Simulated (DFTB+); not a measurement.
DFTB+ input (SCC-DFTB): The folder sk holds the Slater-Koster set scc that CP2K ships.

```
Geometry = xyzFormat {
5

O      0.13599357     0.55950266    -0.34160035
O     -0.15958912    -0.65619836     0.39793467
H      1.05373037     0.81572862    -0.07966861
H     -0.34774107    -1.27257644    -0.34513535
H     -0.51722487     1.23041339    -0.02587059
}
Driver = GeometryOptimization {
  Optimizer = Rational {}
  MaxSteps = 500
  OutputPrefix = "geo_end"
  Convergence { GradElem = 1e-5 }
}
Hamiltonian = DFTB {
  SCC = Yes
  SCCTolerance = 1e-8
  MaxSCCIterations = 300
  Charge = 1
  SlaterKosterFiles = Type2FileNames {
    Prefix = "sk/"
    Separator = ""
    Suffix = ".spl"
    LowerCaseTypeName = Yes
  }
  MaxAngularMomentum {
    H = "s"
    O = "p"
  }
  Filling = Fermi { Temperature [K] = 0 }
}
ParserOptions { ParserVersion = 14 }
```

Output:

```
|===============================================================================
|
|  DFTB+ development version
|
|  Copyright (C) 2006 - 2025  DFTB+ developers group
|
|===============================================================================
|
|  When publishing results obtained with DFTB+, please cite the following
|  reference:
|
|    Recent Developments in DFTB+, a Software Package for Efficient Atomistic
|    Quantum Mechanical Simulations, J. Phys. Chem. A 129, 5373−5390 (2025).
|    [https://doi.org/10.1021/acs.jpca.5c01146]
|
|  You should also cite additional publications crediting the parametrization
|  data you use. Please consult the documentation of the SK-files for the
|  references.
|
|===============================================================================

Reading input file 'dftb_in.hsd'
Parser version: 14

--------------------------------------------------------------------------------
Reading SK-files:
./sk/oo.spl
./sk/oh.spl
./sk/hh.spl
Done.

Processed input in HSD format written to 'dftb_pin.hsd'

Starting initialization...
--------------------------------------------------------------------------------
WARNING!
-> Dipole printed for a charged system : origin dependent quantity
Mode:                        Geometry optimisation relaxation
Self consistent charges:     Yes
SCC-tolerance:                 0.100000E-07
Max. scc iterations:                    300
Shell resolved Hubbard:      No
Spin polarisation:           No
Nr. of up electrons:             7.000000
Nr. of down electrons:           7.000000
Periodic boundaries:         No
Electronic solver:           Relatively robust
Mixer:                       Broyden mixer
Mixing parameter:                  0.200000
Nr. of chrg. vec. in memory:            300
Max. SCC-cycles:                        300
Max. nr. of geometry steps:             500
Electronic temperature:              0.100000E-07 H      0.272114E-06 eV
Initial charges:             Set automatically (system chrg:   0.100E+01)
Included shells:             O:  s, p
                             H:  s
Extra options:
                             Mulliken analysis
Force type                   original

[...]
***  Geometry step: 28

 iSCC Total electronic   Diff electronic      SCC error
    1   -0.74954061E+01    0.00000000E+00    0.28709165E-05
    2   -0.74954061E+01   -0.58655273E-07    0.17989726E-05
    3   -0.74954061E+01   -0.34994230E-12    0.69839670E-07
    4   -0.74954061E+01   -0.21849189E-12    0.26617192E-08

Total Energy:                       -7.3363917483 H         -199.6334 eV
Extrapolated to 0K:                 -7.3363917483 H         -199.6334 eV
Total Mermin free energy:           -7.3363917483 H         -199.6334 eV
Force related energy:               -7.3363917483 H         -199.6334 eV

>> Charges saved for restart in charges.bin

total energy  -7.3363917E+00 H       energy change -2.4435476E-10 H
gradient norm  1.4489111E-05 H/a0    max. gradient  9.2463665E-06 H/a0
step length    1.6020557E-05 a0      max. step      1.0236743E-05 a0

Geometry converged

 Fermi distribution function

Geometry optimization step: 28

********************************************************************************
 iSCC Total electronic   Diff electronic      SCC error
    4   -0.74954061E+01   -0.21849189E-12    0.26617192E-08
********************************************************************************

 Total charge:     1.00000000

 Atomic gross charges (e)
 Atom           Charge
    1       0.00459153
    2      -0.18821549
    3       0.40201686
    4       0.37958914
    5       0.40201796

Nr. of electrons (up):     14.00000000
Atom populations (up)
 Atom       Population
    1       5.99540847
    2       6.18821549
    3       0.59798314
    4       0.62041086
    5       0.59798204

l-shell populations (up)
 Atom Sh.   l       Population
    1   1   0       1.70590723
    1   2   1       4.28950124
    2   1   0       1.77832982
    2   2   1       4.40988567
    3   1   0       0.59798314
    4   1   0       0.62041086
    5   1   0       0.59798204

Orbital populations (up)
 Atom Sh.   l   m       Population  Label
    1   1   0   0       1.70590723  s
    1   2   1  -1       1.22790658  p_y
    1   2   1   0       1.77243924  p_z
    1   2   1   1       1.28915541  p_x
    2   1   0   0       1.77832982  s
    2   2   1  -1       0.98848577  p_y
    2   2   1   0       1.49511266  p_z
    2   2   1   1       1.92628724  p_x
    3   1   0   0       0.59798314  s
    4   1   0   0       0.62041086  s
    5   1   0   0       0.59798204  s

Fermi level:                        -0.4007968571 H          -10.9062 eV
Band energy:                       -11.9418801324 H         -324.9551 eV
TS:                                  0.0000000000 H            0.0000 eV
Band free energy (E-TS):           -11.9418801324 H         -324.9551 eV
Extrapolated E(0K):                -11.9418801324 H         -324.9551 eV
Input / Output electrons (q):     14.0000000000     14.0000000000

Energy H0:                          -7.6580652294 H         -208.3866 eV
Energy SCC:                          0.1626591686 H            4.4262 eV
Total Electronic energy:            -7.4954060608 H         -203.9604 eV
Repulsive energy:                    0.1590143125 H            4.3270 eV
Total energy:                       -7.3363917483 H         -199.6334 eV
Extrapolated to 0:                  -7.3363917483 H         -199.6334 eV
Total Mermin free energy:           -7.3363917483 H         -199.6334 eV
Force related energy:               -7.3363917483 H         -199.6334 eV

Non-constrained calculation

SCC converged

Full geometry written in geo_end.{xyz|gen}

Warning: dipole moment is not defined absolutely!
Dipole moment:    0.21268389    0.86478239   -0.45634248 au
Dipole moment:    0.54058858    2.19805776   -1.15990698 Debye

Geometry converged
```

The dipole moment of an ion depends on the origin.
